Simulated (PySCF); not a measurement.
These are CAM-B3LYP-D3(BJ)/def2-TZVP (PySCF 2.14.0) values and carry that method's errors.

```python
import json, numpy as np
from pyscf import gto, dft
from fastk import lowrank_exchange
atoms = """
Si    -0.000000    -0.000001     0.000000
H     -0.229868    -1.093505    -0.966525
H     -0.657282     1.231419    -0.484093
H      1.451535     0.238201     0.138073
H     -0.564385    -0.376114     1.312544
"""
def scf(charge, spin, dm0=None):
    mol = gto.M(atom=atoms, basis='def2-tzvp', ecp={}, charge=charge, spin=spin, verbose=4, max_memory=15120)
    mf = dft.KS(mol, xc='cam-b3lyp').density_fit(auxbasis="def2-universal-jkfit")
    mf.disp = 'd3bj'
    mf.grids.level = 3
    mf.conv_tol = 1e-8
    mf.max_cycle = 60
    mf.kernel(dm0)
    if not mf.converged:
        mf = mf.newton().run(mf.mo_coeff, mf.mo_occ).undo_soscf()
    return mf
mf = scf(0, 0)
lowrank_exchange(mf)  # same exchange matrices as the stock routine, built faster for response steps
e, occ = np.ravel(mf.mo_energy), np.ravel(mf.mo_occ)
ev = 27.211386245988
occupied, empty = np.sort(e[occ > 0]) * ev, np.sort(e[occ == 0]) * ev
print("highest occupied levels (eV):", np.round(occupied[-6:], 3))
print("lowest empty levels (eV):", np.round(empty[:6], 3))
res = dict(converged=bool(mf.converged), energy=mf.e_tot, dispersion=float(mf.get_dispersion()) if mf.do_disp() else 0.0, nlc=bool(mf.do_nlc()), nao=mf.mol.nao, cycles=mf.cycles,
           occupied=occupied[-8:].tolist(), empty=empty[:8].tolist(), dipole=mf.dip_moment().tolist(), s2=float(mf.spin_square()[0]),
           mulliken=mf.mulliken_pop(verbose=3)[1].tolist(), meta_lowdin=mf.mulliken_meta(verbose=3)[1].tolist())
mf.grids = dft.gen_grid.Grids(mf.mol).set(level=1).build()  # coarser grid for the response steps
dm = mf.make_rdm1()
res["vertical"] = []
for charge, spin in [(1, 1)]:
    ion = scf(charge, spin, np.array([dm / 2, dm / 2]) if dm.ndim == 2 else dm.sum(0))
    res["vertical"].append(dict(charge=charge, spin=spin, energy=ion.e_tot, converged=bool(ion.converged), s2=float(ion.spin_square()[0]), homo=float(np.ravel(ion.mo_energy)[np.ravel(ion.mo_occ) > 0].max() * ev)))
json.dump(res, open("result.json", "w"))
```

Output (fastk is a local helper that only speeds up exchange builds; the second block of atomic charges is the meta-Löwdin one):

```
nuclear repulsion = 21.3739564196006
number of shells = 29
number of NR pGTOs = 95
number of NR cGTOs = 61
basis = def2-tzvp
ecp = {}

******** <class 'pyscf.df.df_jk.DFRKS'> ********
method = DFRKS
initial guess = minao
damping factor = 0
level_shift factor = 0
DIIS = <class 'pyscf.scf.diis.CDIIS'>
diis_start_cycle = 1
diis_space = 8
diis_damp = 0
SCF conv_tol = 1e-08
SCF conv_tol_grad = None
SCF max_cycles = 60
direct_scf = False
XC library pyscf.dft.libxc version 7.1.2
    S. Lehtola, C. Steigemann, M. J. T. Oliveira, and M. A. L. Marques,  SoftwareX 7, 1–5 (2018)
XC functionals = cam-b3lyp
    T. Yanai, D. P. Tew, and N. C. Handy,  Chem. Phys. Lett. 393, 51 (2004)
radial grids:
    Treutler-Ahlrichs [JCP 102, 346 (1995); DOI:10.1063/1.469408] (M4) radial grids

becke partition: Becke, JCP 88, 2547 (1988); DOI:10.1063/1.454033
grids dens level: 3
symmetrized grids: False
small_rho_cutoff = 0
Initial guess from minao.
tot grids = 58416
******** <class 'pyscf.df.df.DF'> ********
auxbasis = def2-universal-jkfit
Create RSH-DF object <pyscf.df.df.DF object at 0x631f8833610> for omega=0.33
******** <class 'pyscf.df.df.DF'> ********
auxbasis = auxmol.basis = def2-universal-jkfit
Calc dispersion correction with DFTD3.
Parameters: xc=cam-b3lyp, version=d3bj, atm=False
init E= -291.571774531254
  HOMO = -0.394170746018334  LUMO = 0.0415314678563952  gap/eV = 11.85606
cycle= 1 E= -291.888508793067  delta_E= -0.317  |g|= 0.112  |ddm|= 1.37
  HOMO = -0.420299027258968  LUMO = 0.0717480838259421  gap/eV = 13.38928
cycle= 2 E= -291.891607675912  delta_E= -0.0031  |g|= 0.0437  |ddm|= 0.101
  HOMO = -0.415238723916708  LUMO = 0.0754911860376713  gap/eV = 13.35344
cycle= 3 E= -291.891880943351  delta_E= -0.000273  |g|= 0.0105  |ddm|= 0.0358
  HOMO = -0.416126946714487  LUMO = 0.0752740490835933  gap/eV = 13.37170
cycle= 4 E= -291.891904569963  delta_E= -2.36e-05  |g|= 0.00068  |ddm|= 0.0103
  HOMO = -0.416217660599616  LUMO = 0.0752170454087383  gap/eV = 13.37262
cycle= 5 E= -291.891904816344  delta_E= -2.46e-07  |g|= 0.000129  |ddm|= 0.00158
  HOMO = -0.416178365314643  LUMO = 0.0752425067381293  gap/eV = 13.37224
cycle= 6 E= -291.891904826207  delta_E= -9.86e-09  |g|= 2.13e-05  |ddm|= 0.000246
  HOMO = -0.416186670343112  LUMO = 0.0752376223654746  gap/eV = 13.37234
Extra cycle  E= -291.891904826438  delta_E= -2.31e-10  |g|= 9.47e-06  |ddm|= 5.21e-05
converged SCF energy = -291.891904826438
highest occupied levels (eV): [-100.751 -100.751  -17.042  -11.325  -11.325  -11.325]
lowest empty levels (eV): [2.047 2.047 2.047 2.598 5.635 5.635]
Calc dispersion correction with DFTD3.
Parameters: xc=cam-b3lyp, version=d3bj, atm=False
Dipole moment(X, Y, Z, Debye):  0.00000, -0.00001,  0.00000
 ** Mulliken atomic charges  **
charge of    0Si =      0.17278
charge of    1H =     -0.04320
charge of    2H =     -0.04320
charge of    3H =     -0.04320
charge of    4H =     -0.04320
 ** Mulliken atomic charges  **
charge of    0Si =      0.36436
charge of    1H =     -0.09109
charge of    2H =     -0.09109
charge of    3H =     -0.09109
charge of    4H =     -0.09109
tot grids = 16304

nuclear repulsion = 21.3739564196006
number of shells = 29
number of NR pGTOs = 95
number of NR cGTOs = 61
basis = def2-tzvp
ecp = {}

******** <class 'pyscf.df.df_jk.DFUKS'> ********
method = DFUKS
initial guess = minao
damping factor = 0
level_shift factor = 0
DIIS = <class 'pyscf.scf.diis.CDIIS'>
diis_start_cycle = 1
diis_space = 8
diis_damp = 0
SCF conv_tol = 1e-08
SCF conv_tol_grad = None
SCF max_cycles = 60
direct_scf = False
number electrons alpha = 9  beta = 8
XC library pyscf.dft.libxc version 7.1.2
    S. Lehtola, C. Steigemann, M. J. T. Oliveira, and M. A. L. Marques,  SoftwareX 7, 1–5 (2018)
XC functionals = cam-b3lyp
    T. Yanai, D. P. Tew, and N. C. Handy,  Chem. Phys. Lett. 393, 51 (2004)
radial grids:
    Treutler-Ahlrichs [JCP 102, 346 (1995); DOI:10.1063/1.469408] (M4) radial grids

becke partition: Becke, JCP 88, 2547 (1988); DOI:10.1063/1.454033
grids dens level: 3
symmetrized grids: False
small_rho_cutoff = 0
tot grids = 58416
******** <class 'pyscf.df.df.DF'> ********
auxbasis = def2-universal-jkfit
Create RSH-DF object <pyscf.df.df.DF object at 0x6314f8b4a10> for omega=0.33
******** <class 'pyscf.df.df.DF'> ********
auxbasis = auxmol.basis = def2-universal-jkfit
Calc dispersion correction with DFTD3.
Parameters: xc=cam-b3lyp, version=d3bj, atm=False
init E= -291.891904826438
  alpha nocc = 9  HOMO = -0.416183975212484  LUMO = 0.0752392809895729

WARN: beta  nocc = 8  HOMO -0.416184251076387 >= LUMO -0.416183975212485

WARN: HOMO -0.416183975212484 >= LUMO -0.416183975212485

cycle= 1 E= -291.386320686195  delta_E= 0.506  |g|= 0.189  |ddm|= 0.329
  alpha nocc = 9  HOMO = -0.702652743422139  LUMO = -0.197239797137931
  beta  nocc = 8  HOMO = -0.694009515652818  LUMO = -0.59050720557998
  HOMO = -0.694009515653  LUMO = -0.59050720558  gap/eV = 2.81644
cycle= 2 E= -291.419142997394  delta_E= -0.0328  |g|= 0.0881  |ddm|= 0.323
  alpha nocc = 9  HOMO = -0.684650705274709  LUMO = -0.167343838937099
  beta  nocc = 8  HOMO = -0.674114760101624  LUMO = -0.530119546589425
  HOMO = -0.674114760102  LUMO = -0.530119546589  gap/eV = 3.91831
cycle= 3 E= -291.423833088402  delta_E= -0.00469  |g|= 0.0193  |ddm|= 0.0942
  alpha nocc = 9  HOMO = -0.679816432222671  LUMO = -0.163579865751869
  beta  nocc = 8  HOMO = -0.670001192067566  LUMO = -0.519733617848367
  HOMO = -0.670001192068  LUMO = -0.519733617848  gap/eV = 4.08899
cycle= 4 E= -291.424125090606  delta_E= -0.000292  |g|= 0.00561  |ddm|= 0.0195
  alpha nocc = 9  HOMO = -0.679355144857086  LUMO = -0.164323820909276
  beta  nocc = 8  HOMO = -0.670012197677878  LUMO = -0.518667082882573
  HOMO = -0.670012197678  LUMO = -0.518667082883  gap/eV = 4.11831
cycle= 5 E= -291.424217825385  delta_E= -9.27e-05  |g|= 0.00256  |ddm|= 0.0112
  alpha nocc = 9  HOMO = -0.679329670576456  LUMO = -0.164596650947332
  beta  nocc = 8  HOMO = -0.67029190900964  LUMO = -0.518371738562159
  HOMO = -0.67029190901  LUMO = -0.518371738562  gap/eV = 4.13396
cycle= 6 E= -291.424277927169  delta_E= -6.01e-05  |g|= 0.00224  |ddm|= 0.00838
  alpha nocc = 9  HOMO = -0.679220674728729  LUMO = -0.164644480845408
  beta  nocc = 8  HOMO = -0.670299357321655  LUMO = -0.518345340224524
  HOMO = -0.670299357322  LUMO = -0.518345340225  gap/eV = 4.13488
cycle= 7 E= -291.42431737149  delta_E= -3.94e-05  |g|= 0.0023  |ddm|= 0.0052
  alpha nocc = 9  HOMO = -0.679675731079751  LUMO = -0.164592064351128
  beta  nocc = 8  HOMO = -0.67100707108699  LUMO = -0.517757204938007
  HOMO = -0.671007071087  LUMO = -0.517757204938  gap/eV = 4.17014
cycle= 8 E= -291.424087739615  delta_E= 0.00023  |g|= 0.002  |ddm|= 0.0342
  alpha nocc = 9  HOMO = -0.680956730657703  LUMO = -0.164539170038903
  beta  nocc = 8  HOMO = -0.672348804317332  LUMO = -0.516419346360552
  HOMO = -0.672348804317  LUMO = -0.516419346361  gap/eV = 4.24306
cycle= 9 E= -291.423919736933  delta_E= 0.000168  |g|= 0.00308  |ddm|= 0.0358
  alpha nocc = 9  HOMO = -0.679776151400031  LUMO = -0.164633621052394
  beta  nocc = 8  HOMO = -0.672328992657704  LUMO = -0.514950855109642
  HOMO = -0.672328992658  LUMO = -0.51495085511  gap/eV = 4.28248
cycle= 10 E= -291.423910904345  delta_E= 8.83e-06  |g|= 0.00502  |ddm|= 0.00332
  alpha nocc = 9  HOMO = -0.683008948010865  LUMO = -0.164201477351667
  beta  nocc = 8  HOMO = -0.67174053224501  LUMO = -0.516586082990715
  HOMO = -0.671740532245  LUMO = -0.516586082991  gap/eV = 4.22197
cycle= 11 E= -291.423849279719  delta_E= 6.16e-05  |g|= 0.00284  |ddm|= 0.0304
  alpha nocc = 9  HOMO = -0.684954172789365  LUMO = -0.163997262988073
  beta  nocc = 8  HOMO = -0.671443851298349  LUMO = -0.516081546931902
  HOMO = -0.671443851298  LUMO = -0.516081546932  gap/eV = 4.22762
cycle= 12 E= -291.42381655188  delta_E= 3.27e-05  |g|= 0.00341  |ddm|= 0.0255
  alpha nocc = 9  HOMO = -0.686306109671715  LUMO = -0.163847152556643
  beta  nocc = 8  HOMO = -0.671261196731894  LUMO = -0.516693750753378
  HOMO = -0.671261196732  LUMO = -0.516693750753  gap/eV = 4.20599
cycle= 13 E= -291.423818811587  delta_E= -2.26e-06  |g|= 0.00262  |ddm|= 0.0128
  alpha nocc = 9  HOMO = -0.686708854087718  LUMO = -0.16376257709817
  beta  nocc = 8  HOMO = -0.67082422614017  LUMO = -0.519205352330303
  HOMO = -0.67082422614  LUMO = -0.51920535233  gap/eV = 4.12576
cycle= 14 E= -291.423827344365  delta_E= -8.53e-06  |g|= 0.000549  |ddm|= 0.00888
  alpha nocc = 9  HOMO = -0.687038611452928  LUMO = -0.163729485121084
  beta  nocc = 8  HOMO = -0.670981797780629  LUMO = -0.518920144954933
  HOMO = -0.670981797781  LUMO = -0.518920144955  gap/eV = 4.13781
cycle= 15 E= -291.423826028747  delta_E= 1.32e-06  |g|= 0.000253  |ddm|= 0.00794
  alpha nocc = 9  HOMO = -0.686939969490717  LUMO = -0.163741084600135
  beta  nocc = 8  HOMO = -0.671118888976607  LUMO = -0.518675053900616
  HOMO = -0.671118888977  LUMO = -0.518675053901  gap/eV = 4.14821
cycle= 16 E= -291.423826193335  delta_E= -1.65e-07  |g|= 0.000126  |ddm|= 0.0018
  alpha nocc = 9  HOMO = -0.686929186479508  LUMO = -0.163742808627902
  beta  nocc = 8  HOMO = -0.671121647112241  LUMO = -0.518666488743015
  HOMO = -0.671121647112  LUMO = -0.518666488743  gap/eV = 4.14852
cycle= 17 E= -291.423826227206  delta_E= -3.39e-08  |g|= 0.000131  |ddm|= 9.74e-05
  alpha nocc = 9  HOMO = -0.687108135277869  LUMO = -0.163720863686815
  beta  nocc = 8  HOMO = -0.671115199501993  LUMO = -0.518730415534392
  HOMO = -0.671115199502  LUMO = -0.518730415534  gap/eV = 4.14660
cycle= 18 E= -291.42382565562  delta_E= 5.72e-07  |g|= 0.000103  |ddm|= 0.00179
  alpha nocc = 9  HOMO = -0.687403071011328  LUMO = -0.163683094085905
  beta  nocc = 8  HOMO = -0.671183712447138  LUMO = -0.518680852626344
  HOMO = -0.671183712447  LUMO = -0.518680852626  gap/eV = 4.14981
cycle= 19 E= -291.423824881382  delta_E= 7.74e-07  |g|= 6.58e-05  |ddm|= 0.00353
  alpha nocc = 9  HOMO = -0.687662215531387  LUMO = -0.163654608256155
  beta  nocc = 8  HOMO = -0.671190125355393  LUMO = -0.518729830885725
  HOMO = -0.671190125355  LUMO = -0.518729830886  gap/eV = 4.14866
cycle= 20 E= -291.423824623404  delta_E= 2.58e-07  |g|= 3.74e-05  |ddm|= 0.00241
  alpha nocc = 9  HOMO = -0.687765015779554  LUMO = -0.163641455635308
  beta  nocc = 8  HOMO = -0.671228905226178  LUMO = -0.518708741345151
  HOMO = -0.671228905226  LUMO = -0.518708741345  gap/eV = 4.15029
cycle= 21 E= -291.42382458675  delta_E= 3.67e-08  |g|= 9.25e-06  |ddm|= 0.00134
  alpha nocc = 9  HOMO = -0.68776974656359  LUMO = -0.163640481130482
  beta  nocc = 8  HOMO = -0.67122857817836  LUMO = -0.518714764834408
  HOMO = -0.671228578178  LUMO = -0.518714764834  gap/eV = 4.15011
cycle= 22 E= -291.423824586724  delta_E= 2.54e-11  |g|= 2.78e-06  |ddm|= 5.79e-05
  alpha nocc = 9  HOMO = -0.687769910480398  LUMO = -0.163640612675569
  beta  nocc = 8  HOMO = -0.671228706726095  LUMO = -0.518713996249192
  HOMO = -0.671228706726  LUMO = -0.518713996249  gap/eV = 4.15014
Extra cycle  E= -291.423824586745  delta_E= -2.06e-11  |g|= 1.72e-06  |ddm|= 4.61e-06
converged SCF energy = -291.423824586745  <S^2> = 0.7567212  2S+1 = 2.0067099
```

Cost: very roughly 22 core-seconds.
